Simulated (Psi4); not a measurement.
# r2SCAN/cc-pVTZ-DK (sfX2C, sweep point 2) run of H2O (water)

Aim: the vertical singlet–triplet gap of H2O (water) at r2SCAN/cc-pVTZ-DK (sfX2C, sweep point 2), from 2 runs. 

Program for the calculation: Psi4 1.11.

**Experimental background.**

The water molecule has been measured as vapour, isolated in solid neon, and enclosed singly in $\mathrm{C_{60}}$, where the cage alters its properties.

Infrared absorption of solid $\mathrm{H_2O@C_{60}}$ at 5 K puts the bending fundamental $\nu_2$ at $1569.2\ \mathrm{cm^{-1}}$ for ortho and $1571.0\ \mathrm{cm^{-1}}$ for para water, and the symmetric stretch $\nu_1$ at $3573.2$ and $3573.7\ \mathrm{cm^{-1}}$ respectively [2]. The antisymmetric stretch $\nu_3$, an average of two rovibrational lines, is $3659.6\ \mathrm{cm^{-1}}$ [2]. Combination bands lie at $5205.2$ ($\nu_2+\nu_3$), $6716.6$ ($2\nu_2+\nu_3$, 10 K) and $7065.8\ \mathrm{cm^{-1}}$ ($\nu_1+\nu_3$) [2]. The overtones $2\nu_2$, $3105.5\ \mathrm{cm^{-1}}$ at 10 K, and $2\nu_1$, $7027.0\ \mathrm{cm^{-1}}$, are estimates from para lines less their rotational energy [2]. Relative to free water, the cage lowers the bend and its overtone by 1.6% and the other frequencies by about 2.4% [2]. In solid neon at 6.5 K, a water band in the bending region appears at $1595.9\ \mathrm{cm^{-1}}$ [3]. Anharmonicity places the fundamentals of free water below its harmonic wavenumbers, by roughly $180\ \mathrm{cm^{-1}}$ for the stretches and $50\ \mathrm{cm^{-1}}$ for the bend, and the cage shift is additional.

The caged molecule also absorbs at $110\ \mathrm{cm^{-1}}$ through quantised motion of its centre of mass [2]. Fitted ground-state rotational constants, which absorb translation–rotation coupling, are $A=24.15\pm0.17$, $B=15.3\pm0.8$ and $C=8.48\pm0.07\ \mathrm{cm^{-1}}$ [2]. The dipole moment is $0.50\pm0.05$ D from infrared intensities, against $0.51\pm0.05$ D from earlier dielectric measurements [2]. Both are about a quarter of the free-molecule value, a reduction ascribed to the opposing dipole induced in the cage [2].

For $\mathrm{H_2{}^{17}O}$ vapour at 0.1–0.3 Pa, Lamb-dip spectroscopy gives $216698971.73\pm0.02$ MHz for the $1_{11}\leftarrow0_{00}$ line of the $(200)\leftarrow(000)$ overtone, with hyperfine structure removed [4]. This is a single rovibrational line, not the band origin. The $^{17}\mathrm{O}$ quadrupole coupling constants in the excited (200) state are $\chi_{aa}=-8.86\pm0.09$ and $\chi_{bb}=-1.86\pm0.14$ MHz, with $3\sigma$ uncertainties [4].

Electron impact gives an appearance energy of $12.6\pm0.5$ eV for $\mathrm{H_2O^+}$, measured on residual water from a copper carboxylate sample [5]. Emission from excited $\mathrm{H_2O^+}$ in high bending levels begins at $15.8\pm0.3$ eV, compared with an earlier $15.0\pm0.5$ eV [1]; these are not lowest ionisation energies.

Dissociation to $\mathrm{OH}(A\,^2\Sigma^+)$ has an emission threshold of $9.4\pm0.3$ eV, just above the thermochemical minimum, while an earlier measurement gave $9.0\pm0.3$ eV [1]. The two agree within their uncertainties. Balmer-$\alpha$ emission from the hydrogen fragment starts at $17.74\pm0.3$ eV, and emission from $\mathrm{OH^+}(A\,^3\Pi)$ at about $23.0\pm0.3$ eV [1]. The latter exceeds its thermochemical minimum by more than 1 eV, so it is better read as an onset of detectable emission than as a reaction energy.

Sources

[1] "Diagnostics of collisions between electrons and water molecules in near-ultraviolet and visible wavelengths" (2019, arXiv:1909.08878)
[2] "Infrared spectroscopy of endohedral water in C$_{60}$" (2021, arXiv:2102.06389)
[3] "Separate silicate and carbonaceous solids formed from mixed atomic and molecular species diffusing in neon ice" (2020, arXiv:2002.10728)
[4] "Hyperfine-Resolved Near-Infrared Spectra of H217O" (2021, doi:10.1021/acs.jpca.1c05681)
[5] "Electron interaction with copper(II) carboxylate compounds" (2018, doi:10.3762/bjnano.9.38)

The runs below aren't set against these values.

## Step 1: The molecule

H2O: 3 atoms, total charge 0, spin state singlet. As SMILES, `O`. The coordinates come from a PBE0-D4/def2-TZVP relaxation.

Bond lengths: O1–H2 0.960 Å, O1–H3 0.960 Å. Angles: H2–O1–H3 105.1°.

## Step 2: A single-point energy at r2SCAN/cc-pVTZ-DK (sfX2C, sweep point 2)

input.in reads:

```
memory 1600 mb

molecule mol {
  0 1
  O     -0.302700     0.200200    -0.140600
  H      0.466500     0.548400     0.315300
  H     -0.163800    -0.748600    -0.174700
  symmetry c1
}

set basis cc-pVTZ-DK
set puream true
set scf_type pk
set dft_radial_points 99
set dft_spherical_points 590
set relativistic x2c

e, wfn = energy("r2scan", return_wfn=True)
print_variables()
```

Launch:

```console
$ psi4 -i input.in -o input.out -n 1
```

input.out:

```text
Psi4 1.11 release

Relativistic analytic gradients are not implemented yet, re-routing to finite differences.

   => Loading Basis Set <=

    Name: CC-PVTZ-DK
    Role: ORBITAL
    Keyword: BASIS

         ---------------------------------------------------------
                                   SCF
                              RKS Reference
                        1 Threads,   1525 MiB Core
         ---------------------------------------------------------

  ==> Geometry <==

    Molecular point group: c1
    Full point group: Cs

    Geometry (in Angstrom), charge = 0, multiplicity = 1:

       Center              X                  Y                   Z               Mass
    ------------   -----------------  -----------------  -----------------  -----------------
         O           -0.055925643038     0.033779815022     0.000000000000    15.994914619570
         H            0.837534416035     0.383759547066     0.000000000000     1.007825032230
         H            0.050046123072    -0.919869724792    -0.000000000000     1.007825032230

  Running in c1 symmetry.

  Rotational constants: A =     27.63130  B =     14.42217  C =      9.47611 [cm^-1]
  Rotational constants: A = 828365.51350  B = 432365.83576  C = 284086.65158 [MHz]
  Nuclear repulsion =    9.171300754468179

  Charge       = 0
  Multiplicity = 1
  Electrons    = 10
  Nalpha       = 5
  Nbeta        = 5

  ==> Algorithm <==

  SCF Algorithm Type is PK.
  DIIS enabled.
  MOM disabled.
  Fractional occupation disabled.
  Guess Type is SAD.
  Energy threshold   = 1.00e-06
  Density threshold  = 1.00e-06
  Integral threshold = 1.00e-12

  ==> Primary Basis <==

  Basis Set: CC-PVTZ-DK
    Blend: CC-PVTZ-DK
    Number of shells: 22
    Number of basis functions: 58
    Number of Cartesian functions: 65
    Spherical Harmonics?: true
    Max angular momentum: 3

  ==> DFT Potential <==

   => LibXC <=

    Version 7.1.2

   => Composite Functional: R2SCAN <=

    r2SCAN Meta-GGA XC Functional  (0.1021/acs.jpclett.0c02405)

    Deriv               =              1
    GGA                 =           TRUE
    Meta                =           TRUE

    Exchange Hybrid     =          FALSE
    MP2 Hybrid          =          FALSE

   => Exchange Functionals <=

    1.0000   XC_MGGA_X_R2SCAN

   => Correlation Functionals <=

    1.0000   XC_MGGA_C_R2SCAN

   => LibXC Density Thresholds  <==

    XC_MGGA_C_R2SCAN:  1.00E-15
    XC_MGGA_X_R2SCAN:  1.00E-11

   => Molecular Quadrature <=

    Radial Scheme          =       TREUTLER
    Pruning Scheme         =           NONE
    Nuclear Scheme         =       TREUTLER

    Blocking Scheme        =         OCTREE
    BS radius alpha        =              1
    Pruning alpha          =              1
    Radial Points          =             99
    Spherical Points       =            590
    Total Points           =         170332
    Total Blocks           =           1308
    Max Points             =            256
    Max Functions          =             58
    Weights Tolerance      =       1.00E-15

   => Loading Basis Set <=

    Name: (CC-PVTZ-DK AUX)
    Role: DECON
    Keyword: BASIS_RELATIVISTIC

  ==> Integral Setup <==

  Using in-core PK algorithm.
   Calculation information:
      Number of atoms:                   3
      Number of AO shells:              22
      Number of primitives:             42
      Number of atomic orbitals:        65
      Number of basis functions:        58

      Integral cutoff                 1.00e-12
      Number of threads:                 1

  Performing in-core PK
  Using 2929232 doubles for integral storage.
  We computed 32131 shell quartets total.
  Whereas there are 32131 unique shell quartets.

  ==> DiskJK: Disk-Based J/K Matrices <==

    J tasked:                  Yes
    K tasked:                   No
    wK tasked:                  No
    Memory [MiB]:              442
    Schwarz Cutoff:          1E-12

  Cached 100.0% of DFT collocation blocks in 0.685 [GiB].

 OEINTS: Using relativistic (X2C) overlap, kinetic, and potential integrals.
         ------------------------------------------------------------
         Spin-Free X2C Integrals at the One-Electron Level (SFX2C-1e)
         ------------------------------------------------------------

  ==> X2C Options <==

    Computational Basis: CC-PVTZ-DK
    X2C Basis: (CC-PVTZ-DK AUX)
    The X2C Hamiltonian will be computed in the X2C Basis

    Comparing only 58 out of 74 elements of H_Dirac

    The 1-norm of |H_X2C - H_Dirac| is: 5.092724336611

    WARNING: The X2C and Dirac Hamiltonians have substatially different eigenvalues!
             This is probably caused by the recontraction of the basis set.

  Minimum eigenvalue in the overlap matrix is 2.5097017133E-03.
  Reciprocal condition number of the overlap matrix is 4.9210480670E-04.
    Using symmetric orthogonalization.

  ==> Pre-Iterations <==

  SCF Guess: Superposition of Atomic Densities via on-the-fly atomic UHF (no occupation information).

   -------------------------
    Irrep   Nso     Nmo
   -------------------------
     A         58      58
   -------------------------
    Total      58      58
   -------------------------

  ==> Iterations <==

                        Total Energy        Delta E     RMS |[F,P]|

   @RKS iter SAD:   -76.13298838507068   -7.61330e+01   0.00000e+00
   @RKS iter   1:   -76.29363233434536   -1.60644e-01   1.25776e-02 ADIIS/DIIS
   @RKS iter   2:   -75.99791582203865    2.95717e-01   1.95727e-02 ADIIS/DIIS
   @RKS iter   3:   -76.46963489381235   -4.71719e-01   4.42236e-04 ADIIS/DIIS
   @RKS iter   4:   -76.46979190600729   -1.57012e-04   1.55231e-04 ADIIS/DIIS
   @RKS iter   5:   -76.46981697292370   -2.50669e-05   3.27765e-05 DIIS
   @RKS iter   6:   -76.46981806252887   -1.08961e-06   1.28280e-06 DIIS
   @RKS iter   7:   -76.46981806434029   -1.81142e-09   1.21158e-07 DIIS
  Energy and wave function converged.

  ==> Post-Iterations <==

   Electrons on quadrature grid:
      Ntotal   =   10.0000000130 ; deviation = 1.303e-08

    Orbital Energies [Eh]
    ---------------------

    Doubly Occupied:

       1A    -18.956902     2A     -0.969536     3A     -0.490336
       4A     -0.343701     5A     -0.265629

    Virtual:

       6A      0.044415     7A      0.126377     8A      0.386892
       9A      0.427680    10A      0.522128    11A      0.592570
      12A      0.652469    13A      0.660044    14A      0.697803
      15A      0.806239    16A      0.931249    17A      1.062085
      18A      1.352315    19A      1.366099    20A      1.792705
      21A      1.818051    22A      1.879435    23A      1.931265
      24A      2.009703    25A      2.312825    26A      2.673005
      27A      3.162918    28A      3.320287    29A      3.377317
      30A      3.438942    31A      3.489004    32A      3.628335
      33A      3.732657    34A      3.786271    35A      3.835911
      36A      3.855033    37A      3.888748    38A      4.178445
      39A      4.182805    40A      4.413819    41A      4.418467
      42A      4.706955    43A      4.895796    44A      4.954647
      45A      5.215321    46A      5.726414    47A      6.256883
      48A      6.498698    49A      6.500098    50A      6.609716
      51A      6.713603    52A      6.776231    53A      6.778024
      54A      6.967860    55A      7.116096    56A      7.479395
      57A      7.933120    58A     12.296677

    Final Occupation by Irrep:
              A
    DOCC [     5 ]
    NA   [     5 ]
    NB   [     5 ]

  @RKS Final Energy:   -76.46981806434029

   => Energetics <=

    Nuclear Repulsion Energy =              9.1713007544681791
    One-Electron Energy =                -123.1897584315080678
    Two-Electron Energy =                  46.8678670101787702
    DFT Exchange-Correlation Energy =      -9.3192273974791728
    Empirical Dispersion Energy =           0.0000000000000000
    VV10 Nonlocal Energy =                  0.0000000000000000
    Total Energy =                        -76.4698180643402878

Computation Completed

Properties will be evaluated at   0.000000,   0.000000,   0.000000 [a0]

Properties computed using the SCF density matrix

 Multipole Moments:

 ------------------------------------------------------------------------------------
     Multipole            Electronic (a.u.)      Nuclear  (a.u.)        Total (a.u.)
 ------------------------------------------------------------------------------------

 L = 1.  Multiply by 2.5417464519 to convert [e a0] to [Debye]
 Dipole X            :         -0.1936100            0.8318109            0.6382009
 Dipole Y            :          0.1169300           -0.5024246           -0.3854946
 Dipole Z            :          0.0000000           -0.0000000            0.0000000
 Magnitude           :                                                    0.7455914

 ------------------------------------------------------------------------------------

	total time  =          8 seconds =       0.13 minutes

  Variable Map:
  ----------------------------------------------------------------------------
  "CURRENT ENERGY"              =>     -76.469818064340
  "CURRENT REFERENCE ENERGY"    =>     -76.469818064340
  "DD SOLVATION ENERGY"         =>       0.000000000000
  "DFT FUNCTIONAL TOTAL ENERGY" =>     -76.469818064340
  "DFT TOTAL ENERGY"            =>     -76.469818064340
  "DFT VV10 ENERGY"             =>       0.000000000000
  "DFT XC ENERGY"               =>      -9.319227397479
  "GRID ELECTRONS ALPHA"        =>       5.000000006516
  "GRID ELECTRONS BETA"         =>       5.000000006516
  "GRID ELECTRONS TOTAL"        =>      10.000000013033
  "NUCLEAR REPULSION ENERGY"    =>       9.171300754468
  "ONE-ELECTRON ENERGY"         =>    -123.189758431508
  "PCM POLARIZATION ENERGY"     =>       0.000000000000
  "PE ENERGY"                   =>       0.000000000000
  "SCF ITERATION ENERGY"        =>     -76.469818064340
  "SCF ITERATIONS"              =>       7.000000000000
  "SCF TOTAL ENERGY"            =>     -76.469818064340
  "TWO-ELECTRON ENERGY"         =>      46.867867010179
  "XC GRID RADIAL POINTS"       =>      99.000000000000
  "XC GRID SPHERICAL POINTS"    =>     590.000000000000
  "XC GRID TOTAL POINTS"        =>  170332.000000000000

  Array Variable Map:
  ----------------------------------------------------------------------------
  "CURRENT DIPOLE"              =>       0.638200895067 ... 0.000000000000 1 by 3
  "SCF DIPOLE"                  =>       0.638200895067 ... 0.000000000000 1 by 3
  "SCF TOTAL ENERGIES"          =>     -76.132988385071 ... -76.469818064340 1 by 8

    Psi4 run time: 0:00:08.64
```

Wall time 10 s (1 thread of AMD EPYC 7R43 (Zen 3), shared host); peak memory 0.96 GiB.

(Part 1 of 2 ends here.)
